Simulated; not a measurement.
# CHAlP (quartet): correlated methods under varied settings at a displaced geometry (v2), part 2 of 3

Gaussian basis; the settings change from run to run. The steps go on from the part before.

### Step 7. MRCISD+Q(relaxed)(5,8)/STO-3G

The input, in.yaml:

```yaml
crystal:
  periodic: [false, false, false]
  atoms:
    - {symbol: C, position_ang: [0.101267, 0.048409, 2.534974]}
    - {symbol: Al, position_ang: [-0.063607, 0.008939, 0.650187]}
    - {symbol: P, position_ang: [0.013013, -0.068828, -1.508303]}
    - {symbol: H, position_ang: [0.096121, 1.298948, -1.262022]}
basis:
  gaussian: {orbitals: STO-3G}
magnetization: {spin_polarized: false, initial_magnetization: 3}
correlation: {method: fic_mrcisd_q_relaxed, electrons: outside_noble_gas, active_space: {window: {electrons: 5, orbitals: 8}, states: [{multiplicity: 4, weights: [0.5, 1, 1, 0.5]}], root: 1}}
accuracy: high
```

Run with:

```sh
> dft run in.yaml --threads 1 --pin off --events-out ev --progress --plain --max-ram 2393MiB
```

Output:

```text
Functional definition: HF
  name "HF"
  cite "Fock, Z. Phys. 61, 126 (1930) doi:10.1007/BF01340294"
  parent pbe
  exchange = exact_x
  correlation = 0
423 factors; integrals over basis functions are off by at most 7.0e-9 eV
mean field evaluation 1: about -16696.5742 eV, gradient 1.9e1 eV
mean field evaluation 2: about -16696.5967 eV, gradient 1.9e1 eV
mean field evaluation 4: about -16698.1675 eV, gradient 4.3e0 eV
mean field evaluation 8: about -16698.3657 eV, gradient 8.6e-2 eV
mean field evaluation 16: about -16698.2593 eV, gradient 1.4e0 eV
mean field evaluation 32: about -16699.2277 eV, gradient 3.3e-1 eV
mean field -16699.22827352 eV, -613.6853199083 hartree, gradient 1.9e-8 eV, S^2 3.750000; 5 other end points of the search recorded, 0 dependent functions left out
reference -16699.22827352 eV, -613.6853199083 hartree; 19, 16 occupied and 5, 8 virtual orbitals, 423 factors
state -16699.61002506 eV, -613.6993490186 hartree
state -16699.32922606 eV, -613.6890298458 hartree
state -16697.88332219 eV, -613.6358938588 hartree
state -16697.40501238 eV, -613.6183162975 hartree
contracted CI cycle   1: correlation 0.00000000 eV, 0.0000000000 hartree, residual 8.17e0 eV
contracted CI cycle   2: correlation -1.88268008 eV, -0.0691872167 hartree, residual 2.05e0 eV
contracted CI cycle   3: correlation -2.03550557 eV, -0.0748034500 hartree, residual 1.08e0 eV
contracted CI cycle   4: correlation -2.07237760 eV, -0.0761584721 hartree, residual 7.69e-1 eV
contracted CI cycle   5: correlation -2.09875881 eV, -0.0771279636 hartree, residual 6.76e-1 eV
contracted CI cycle   6: correlation -2.12201819 eV, -0.0779827300 hartree, residual 6.65e-1 eV
contracted CI cycle   7: correlation -2.13907587 eV, -0.0786095883 hartree, residual 4.58e-1 eV
contracted CI cycle   8: correlation -2.14516023 eV, -0.0788331843 hartree, residual 2.44e-1 eV
contracted CI cycle   9: correlation -2.14701574 eV, -0.0789013730 hartree, residual 1.14e-1 eV
contracted CI cycle  10: correlation -2.14745141 eV, -0.0789173836 hartree, residual 5.91e-2 eV
contracted CI cycle  11: correlation -2.14755463 eV, -0.0789211771 hartree, residual 3.03e-2 eV
contracted CI cycle  12: correlation -2.14758219 eV, -0.0789221900 hartree, residual 1.51e-2 eV
contracted CI cycle  13: correlation -2.14758914 eV, -0.0789224453 hartree, residual 7.77e-3 eV
contracted CI cycle  14: correlation -2.14759081 eV, -0.0789225067 hartree, residual 4.73e-3 eV
contracted CI cycle  15: correlation -2.14759136 eV, -0.0789225268 hartree, residual 2.54e-3 eV
contracted CI cycle  16: correlation -2.14759155 eV, -0.0789225338 hartree, residual 1.23e-3 eV
contracted CI cycle  17: correlation -2.14759160 eV, -0.0789225355 hartree, residual 5.84e-4 eV
contracted CI cycle  18: correlation -2.14759161 eV, -0.0789225359 hartree, residual 3.19e-4 eV
contracted CI cycle  19: correlation -2.14759161 eV, -0.0789225360 hartree, residual 1.98e-4 eV
contracted CI cycle  20: correlation -2.14759161 eV, -0.0789225360 hartree, residual 1.45e-4 eV
contracted CI cycle  21: correlation -2.14759161 eV, -0.0789225361 hartree, residual 1.07e-4 eV
contracted CI cycle  22: correlation -2.14759161 eV, -0.0789225361 hartree, residual 6.59e-5 eV
contracted CI cycle  23: correlation -2.14759161 eV, -0.0789225361 hartree, residual 3.87e-5 eV
contracted CI cycle  24: correlation -2.14759161 eV, -0.0789225361 hartree, residual 2.25e-5 eV
contracted CI cycle  25: correlation -2.14759161 eV, -0.0789225361 hartree, residual 1.45e-5 eV
contracted CI cycle  26: correlation -2.14759161 eV, -0.0789225361 hartree, residual 8.18e-6 eV
contracted CI cycle  27: correlation -2.14759161 eV, -0.0789225361 hartree, residual 4.11e-6 eV
contracted CI cycle  28: correlation -2.14759161 eV, -0.0789225361 hartree, residual 1.97e-6 eV
state -16699.61002506 eV, -613.6993490186 hartree; corrected -16701.95694272 eV, -613.7855966521 hartree
contracted CI cycle   1: correlation 0.00000000 eV, 0.0000000000 hartree, residual 8.65e0 eV
contracted CI cycle   2: correlation -2.19149700 eV, -0.0805360294 hartree, residual 2.34e0 eV
contracted CI cycle   3: correlation -2.40835050 eV, -0.0885052484 hartree, residual 1.24e0 eV
contracted CI cycle   4: correlation -2.45322122 eV, -0.0901542170 hartree, residual 8.32e-1 eV
contracted CI cycle   5: correlation -2.48009908 eV, -0.0911419600 hartree, residual 6.14e-1 eV
contracted CI cycle   6: correlation -2.49590774 eV, -0.0917229178 hartree, residual 4.96e-1 eV
contracted CI cycle   7: correlation -2.50532708 eV, -0.0920690721 hartree, residual 3.29e-1 eV
contracted CI cycle   8: correlation -2.50885577 eV, -0.0921987488 hartree, residual 1.84e-1 eV
contracted CI cycle   9: correlation -2.51013141 eV, -0.0922456280 hartree, residual 1.03e-1 eV
contracted CI cycle  10: correlation -2.51047315 eV, -0.0922581865 hartree, residual 5.76e-2 eV
contracted CI cycle  11: correlation -2.51056447 eV, -0.0922615424 hartree, residual 3.47e-2 eV
contracted CI cycle  12: correlation -2.51059463 eV, -0.0922626510 hartree, residual 1.88e-2 eV
contracted CI cycle  13: correlation -2.51060521 eV, -0.0922630398 hartree, residual 1.00e-2 eV
contracted CI cycle  14: correlation -2.51060810 eV, -0.0922631460 hartree, residual 4.87e-3 eV
contracted CI cycle  15: correlation -2.51060887 eV, -0.0922631743 hartree, residual 2.27e-3 eV
contracted CI cycle  16: correlation -2.51060903 eV, -0.0922631802 hartree, residual 1.08e-3 eV
contracted CI cycle  17: correlation -2.51060907 eV, -0.0922631816 hartree, residual 5.49e-4 eV
contracted CI cycle  18: correlation -2.51060908 eV, -0.0922631819 hartree, residual 3.31e-4 eV
contracted CI cycle  19: correlation -2.51060908 eV, -0.0922631820 hartree, residual 1.79e-4 eV
contracted CI cycle  20: correlation -2.51060908 eV, -0.0922631820 hartree, residual 9.74e-5 eV
contracted CI cycle  21: correlation -2.51060908 eV, -0.0922631821 hartree, residual 5.00e-5 eV
contracted CI cycle  22: correlation -2.51060908 eV, -0.0922631821 hartree, residual 2.70e-5 eV
contracted CI cycle  23: correlation -2.51060908 eV, -0.0922631821 hartree, residual 1.44e-5 eV
contracted CI cycle  24: correlation -2.51060908 eV, -0.0922631821 hartree, residual 9.09e-6 eV
contracted CI cycle  25: correlation -2.51060908 eV, -0.0922631821 hartree, residual 6.29e-6 eV
contracted CI cycle  26: correlation -2.51060908 eV, -0.0922631821 hartree, residual 4.69e-6 eV
contracted CI cycle  27: correlation -2.51060908 eV, -0.0922631821 hartree, residual 3.31e-6 eV
contracted CI cycle  28: correlation -2.51060908 eV, -0.0922631821 hartree, residual 1.73e-6 eV
state -16699.32922606 eV, -613.6890298458 hartree; corrected -16702.12678275 eV, -613.7918381580 hartree
contracted CI cycle   1: correlation -0.00000000 eV, -0.0000000000 hartree, residual 8.44e0 eV
contracted CI cycle   2: correlation -2.04966562 eV, -0.0753238220 hartree, residual 2.16e0 eV
contracted CI cycle   3: correlation -2.19090174 eV, -0.0805141537 hartree, residual 9.11e-1 eV
contracted CI cycle   4: correlation -2.21402948 eV, -0.0813640825 hartree, residual 4.40e-1 eV
contracted CI cycle   5: correlation -2.21866880 eV, -0.0815345746 hartree, residual 2.18e-1 eV
contracted CI cycle   6: correlation -2.21984882 eV, -0.0815779395 hartree, residual 1.24e-1 eV
contracted CI cycle   7: correlation -2.22026985 eV, -0.0815934121 hartree, residual 7.31e-2 eV
contracted CI cycle   8: correlation -2.22049083 eV, -0.0816015330 hartree, residual 4.88e-2 eV
contracted CI cycle   9: correlation -2.22071582 eV, -0.0816098013 hartree, residual 7.14e-2 eV
contracted CI cycle  10: correlation -2.22305047 eV, -0.0816955981 hartree, residual 4.31e-1 eV
contracted CI cycle  11: correlation -2.21912273 eV, -0.0815512560 hartree, residual 1.39e-1 eV
contracted CI cycle  12: correlation -2.21960147 eV, -0.0815688496 hartree, residual 5.73e-2 eV
contracted CI cycle  13: correlation -2.21978355 eV, -0.0815755407 hartree, residual 5.45e-2 eV
contracted CI cycle  14: correlation -2.22001358 eV, -0.0815839943 hartree, residual 9.76e-2 eV
contracted CI cycle  15: correlation -2.22253335 eV, -0.0816765941 hartree, residual 5.35e-1 eV
contracted CI cycle  16: correlation -2.21888782 eV, -0.0815426233 hartree, residual 1.03e-1 eV
contracted CI cycle  17: correlation -2.21915039 eV, -0.0815522727 hartree, residual 3.99e-2 eV
contracted CI cycle  18: correlation -2.21920179 eV, -0.0815541615 hartree, residual 1.82e-2 eV
contracted CI cycle  19: correlation -2.21921320 eV, -0.0815545810 hartree, residual 9.47e-3 eV
contracted CI cycle  20: correlation -2.21921616 eV, -0.0815546895 hartree, residual 5.83e-3 eV
contracted CI cycle  21: correlation -2.21921746 eV, -0.0815547373 hartree, residual 4.99e-3 eV
contracted CI cycle  22: correlation -2.21921921 eV, -0.0815548018 hartree, residual 6.15e-3 eV
contracted CI cycle  23: correlation -2.21924500 eV, -0.0815557494 hartree, residual 6.75e-2 eV
contracted CI cycle  24: correlation -2.21921333 eV, -0.0815545857 hartree, residual 7.93e-3 eV
contracted CI cycle  25: correlation -2.21921506 eV, -0.0815546491 hartree, residual 3.27e-3 eV
contracted CI cycle  26: correlation -2.21921543 eV, -0.0815546627 hartree, residual 1.94e-3 eV
contracted CI cycle  27: correlation -2.21921557 eV, -0.0815546680 hartree, residual 1.31e-3 eV
contracted CI cycle  28: correlation -2.21921562 eV, -0.0815546700 hartree, residual 9.70e-4 eV
contracted CI cycle  29: correlation -2.21921566 eV, -0.0815546712 hartree, residual 6.50e-4 eV
contracted CI cycle  30: correlation -2.21921568 eV, -0.0815546720 hartree, residual 5.40e-4 eV
contracted CI cycle  31: correlation -2.21921570 eV, -0.0815546727 hartree, residual 6.11e-4 eV
contracted CI cycle  32: correlation -2.21921577 eV, -0.0815546752 hartree, residual 1.67e-3 eV
contracted CI cycle  33: correlation -2.21921555 eV, -0.0815546671 hartree, residual 2.27e-3 eV
contracted CI cycle  34: correlation -2.21921563 eV, -0.0815546702 hartree, residual 7.25e-4 eV
contracted CI cycle  35: correlation -2.21921564 eV, -0.0815546707 hartree, residual 4.80e-4 eV
contracted CI cycle  36: correlation -2.21921566 eV, -0.0815546711 hartree, residual 3.98e-4 eV
contracted CI cycle  37: correlation -2.21921567 eV, -0.0815546717 hartree, residual 6.98e-4 eV
contracted CI cycle  38: correlation -2.21921633 eV, -0.0815546957 hartree, residual 1.39e-2 eV
contracted CI cycle  39: correlation -2.21921558 eV, -0.0815546684 hartree, residual 8.84e-4 eV
contracted CI cycle  40: correlation -2.21921560 eV, -0.0815546691 hartree, residual 3.36e-4 eV
contracted CI cycle  41: correlation -2.21921560 eV, -0.0815546692 hartree, residual 1.90e-4 eV
contracted CI cycle  42: correlation -2.21921560 eV, -0.0815546692 hartree, residual 1.19e-4 eV
contracted CI cycle  43: correlation -2.21921561 eV, -0.0815546692 hartree, residual 7.43e-5 eV
contracted CI cycle  44: correlation -2.21921561 eV, -0.0815546693 hartree, residual 6.84e-5 eV
contracted CI cycle  45: correlation -2.21921561 eV, -0.0815546693 hartree, residual 1.56e-4 eV
contracted CI cycle  46: correlation -2.21921560 eV, -0.0815546692 hartree, residual 1.84e-4 eV
contracted CI cycle  47: correlation -2.21921560 eV, -0.0815546692 hartree, residual 5.51e-5 eV
contracted CI cycle  48: correlation -2.21921560 eV, -0.0815546692 hartree, residual 2.91e-5 eV
contracted CI cycle  49: correlation -2.21921560 eV, -0.0815546692 hartree, residual 1.68e-5 eV
contracted CI cycle  50: correlation -2.21921560 eV, -0.0815546692 hartree, residual 8.20e-6 eV
contracted CI cycle  51: correlation -2.21921560 eV, -0.0815546692 hartree, residual 4.89e-6 eV
contracted CI cycle  52: correlation -2.21921560 eV, -0.0815546692 hartree, residual 3.89e-6 eV
contracted CI cycle  53: correlation -2.21921560 eV, -0.0815546692 hartree, residual 5.78e-6 eV
contracted CI cycle  54: correlation -2.21921560 eV, -0.0815546692 hartree, residual 3.93e-5 eV
contracted CI cycle  55: correlation -2.21921560 eV, -0.0815546692 hartree, residual 9.54e-6 eV
contracted CI cycle  56: correlation -2.21921560 eV, -0.0815546692 hartree, residual 4.13e-6 eV
contracted CI cycle  57: correlation -2.21921560 eV, -0.0815546692 hartree, residual 2.54e-6 eV
state -16697.88332219 eV, -613.6358938588 hartree; corrected -16700.28524417 eV, -613.7241628633 hartree
contracted CI cycle   1: correlation -0.00000000 eV, -0.0000000000 hartree, residual 8.25e0 eV
contracted CI cycle   2: correlation -2.00103011 eV, -0.0735365003 hartree, residual 2.09e0 eV
contracted CI cycle   3: correlation -2.18236112 eV, -0.0802002921 hartree, residual 1.28e0 eV
contracted CI cycle   4: correlation -2.23877071 eV, -0.0822733060 hartree, residual 1.05e0 eV
contracted CI cycle   5: correlation -2.36711313 eV, -0.0869898029 hartree, residual 2.26e0 eV
contracted CI cycle   6: correlation -2.05686928 eV, -0.0755885520 hartree, residual 2.10e0 eV
contracted CI cycle   7: correlation -2.15127209 eV, -0.0790577910 hartree, residual 7.57e-1 eV
contracted CI cycle   8: correlation -2.17171277 eV, -0.0798089723 hartree, residual 4.31e-1 eV
contracted CI cycle   9: correlation -2.17845878 eV, -0.0800568836 hartree, residual 3.55e-1 eV
contracted CI cycle  10: correlation -2.18355076 eV, -0.0802440104 hartree, residual 2.59e-1 eV
contracted CI cycle  11: correlation -2.19023501 eV, -0.0804896522 hartree, residual 4.34e-1 eV
contracted CI cycle  12: correlation -2.16461536 eV, -0.0795481471 hartree, residual 9.14e-1 eV
contracted CI cycle  13: correlation -2.17902510 eV, -0.0800776953 hartree, residual 2.60e-1 eV
contracted CI cycle  14: correlation -2.18119012 eV, -0.0801572583 hartree, residual 1.59e-1 eV
contracted CI cycle  15: correlation -2.18218895 eV, -0.0801939648 hartree, residual 1.28e-1 eV
contracted CI cycle  16: correlation -2.18316429 eV, -0.0802298079 hartree, residual 1.33e-1 eV
contracted CI cycle  17: correlation -2.19124884 eV, -0.0805269095 hartree, residual 9.28e-1 eV
contracted CI cycle  18: correlation -2.18059306 eV, -0.0801353168 hartree, residual 1.78e-1 eV
contracted CI cycle  19: correlation -2.18149087 eV, -0.0801683108 hartree, residual 8.86e-2 eV
contracted CI cycle  20: correlation -2.18173409 eV, -0.0801772490 hartree, residual 5.95e-2 eV
contracted CI cycle  21: correlation -2.18194144 eV, -0.0801848688 hartree, residual 6.07e-2 eV
contracted CI cycle  22: correlation -2.18253564 eV, -0.0802067055 hartree, residual 1.70e-1 eV
contracted CI cycle  23: correlation -2.18148146 eV, -0.0801679651 hartree, residual 9.34e-2 eV
contracted CI cycle  24: correlation -2.18170521 eV, -0.0801761875 hartree, residual 3.52e-2 eV
contracted CI cycle  25: correlation -2.18174128 eV, -0.0801775131 hartree, residual 2.33e-2 eV
contracted CI cycle  26: correlation -2.18175761 eV, -0.0801781133 hartree, residual 1.33e-2 eV
contracted CI cycle  27: correlation -2.18176607 eV, -0.0801784242 hartree, residual 1.08e-2 eV
contracted CI cycle  28: correlation -2.18179925 eV, -0.0801796435 hartree, residual 4.90e-2 eV
contracted CI cycle  29: correlation -2.18175075 eV, -0.0801778612 hartree, residual 1.57e-2 eV
contracted CI cycle  30: correlation -2.18175632 eV, -0.0801780660 hartree, residual 7.32e-3 eV
contracted CI cycle  31: correlation -2.18175802 eV, -0.0801781282 hartree, residual 4.64e-3 eV
contracted CI cycle  32: correlation -2.18175885 eV, -0.0801781591 hartree, residual 2.89e-3 eV
contracted CI cycle  33: correlation -2.18175944 eV, -0.0801781807 hartree, residual 3.22e-3 eV
contracted CI cycle  34: correlation -2.18176164 eV, -0.0801782613 hartree, residual 1.19e-2 eV
contracted CI cycle  35: correlation -2.18175801 eV, -0.0801781281 hartree, residual 5.46e-3 eV
contracted CI cycle  36: correlation -2.18175863 eV, -0.0801781509 hartree, residual 2.65e-3 eV
contracted CI cycle  37: correlation -2.18175887 eV, -0.0801781596 hartree, residual 1.53e-3 eV
contracted CI cycle  38: correlation -2.18175900 eV, -0.0801781644 hartree, residual 1.47e-3 eV
contracted CI cycle  39: correlation -2.18175930 eV, -0.0801781755 hartree, residual 3.69e-3 eV
contracted CI cycle  40: correlation -2.18175858 eV, -0.0801781488 hartree, residual 3.50e-3 eV
contracted CI cycle  41: correlation -2.18175879 eV, -0.0801781566 hartree, residual 1.30e-3 eV
contracted CI cycle  42: correlation -2.18175884 eV, -0.0801781584 hartree, residual 6.93e-4 eV
contracted CI cycle  43: correlation -2.18175886 eV, -0.0801781592 hartree, residual 5.13e-4 eV
contracted CI cycle  44: correlation -2.18175888 eV, -0.0801781601 hartree, residual 7.93e-4 eV
contracted CI cycle  45: correlation -2.18175879 eV, -0.0801781566 hartree, residual 1.99e-3 eV
contracted CI cycle  46: correlation -2.18175884 eV, -0.0801781586 hartree, residual 5.25e-4 eV
contracted CI cycle  47: correlation -2.18175885 eV, -0.0801781589 hartree, residual 2.99e-4 eV
contracted CI cycle  48: correlation -2.18175885 eV, -0.0801781590 hartree, residual 1.63e-4 eV
contracted CI cycle  49: correlation -2.18175885 eV, -0.0801781590 hartree, residual 1.02e-4 eV
contracted CI cycle  50: correlation -2.18175885 eV, -0.0801781590 hartree, residual 1.55e-4 eV
contracted CI cycle  51: correlation -2.18175884 eV, -0.0801781586 hartree, residual 1.40e-3 eV
contracted CI cycle  52: correlation -2.18175885 eV, -0.0801781590 hartree, residual 1.28e-4 eV
contracted CI cycle  53: correlation -2.18175885 eV, -0.0801781590 hartree, residual 6.34e-5 eV
contracted CI cycle  54: correlation -2.18175885 eV, -0.0801781590 hartree, residual 3.67e-5 eV
contracted CI cycle  55: correlation -2.18175885 eV, -0.0801781590 hartree, residual 3.04e-5 eV
contracted CI cycle  56: correlation -2.18175885 eV, -0.0801781590 hartree, residual 3.99e-5 eV
contracted CI cycle  57: correlation -2.18175885 eV, -0.0801781590 hartree, residual 2.73e-4 eV
contracted CI cycle  58: correlation -2.18175885 eV, -0.0801781590 hartree, residual 4.43e-5 eV
contracted CI cycle  59: correlation -2.18175885 eV, -0.0801781590 hartree, residual 2.08e-5 eV
contracted CI cycle  60: correlation -2.18175885 eV, -0.0801781590 hartree, residual 1.62e-5 eV
contracted CI cycle  61: correlation -2.18175885 eV, -0.0801781590 hartree, residual 2.38e-5 eV
contracted CI cycle  62: correlation -2.18175885 eV, -0.0801781590 hartree, residual 1.51e-4 eV
contracted CI cycle  63: correlation -2.18175885 eV, -0.0801781590 hartree, residual 3.13e-5 eV
contracted CI cycle  64: correlation -2.18175885 eV, -0.0801781590 hartree, residual 1.18e-5 eV
contracted CI cycle  65: correlation -2.18175885 eV, -0.0801781590 hartree, residual 7.67e-6 eV
contracted CI cycle  66: correlation -2.18175885 eV, -0.0801781590 hartree, residual 6.50e-6 eV
contracted CI cycle  67: correlation -2.18175885 eV, -0.0801781590 hartree, residual 1.46e-5 eV
contracted CI cycle  68: correlation -2.18175885 eV, -0.0801781590 hartree, residual 9.63e-5 eV
contracted CI cycle  69: correlation -2.18175885 eV, -0.0801781590 hartree, residual 9.09e-6 eV
contracted CI cycle  70: correlation -2.18175885 eV, -0.0801781590 hartree, residual 5.32e-6 eV
contracted CI cycle  71: correlation -2.18175885 eV, -0.0801781590 hartree, residual 4.06e-6 eV
contracted CI cycle  72: correlation -2.18175885 eV, -0.0801781590 hartree, residual 3.12e-6 eV
contracted CI cycle  73: correlation -2.18175885 eV, -0.0801781590 hartree, residual 2.74e-6 eV
contracted CI cycle  74: correlation -2.18175885 eV, -0.0801781590 hartree, residual 3.26e-6 eV
contracted CI cycle  75: correlation -2.18175885 eV, -0.0801781590 hartree, residual 2.06e-5 eV
contracted CI cycle  76: correlation -2.18175885 eV, -0.0801781590 hartree, residual 2.30e-6 eV
contracted CI cycle  77: correlation -2.18175885 eV, -0.0801781590 hartree, residual 1.28e-6 eV
contracted CI cycle  78: correlation -2.18175885 eV, -0.0801781590 hartree, residual 8.76e-7 eV
state -16697.40501238 eV, -613.6183162975 hartree; corrected -16699.77566699 eV, -613.7054362474 hartree
Total energy: -16702.12678275 eV, -613.7918381580 hartree
```

Wall time 21 s (1 thread of Arm Neoverse V1, shared host); peak memory 0.25 GiB.

From the report: 560 determinants; active occupations (of the averaged states) 1.27, 1.21, 1.14, 1.04, 0.17, 0.13, 0.04, 0.00.

(Continued in part 3 of 3.)
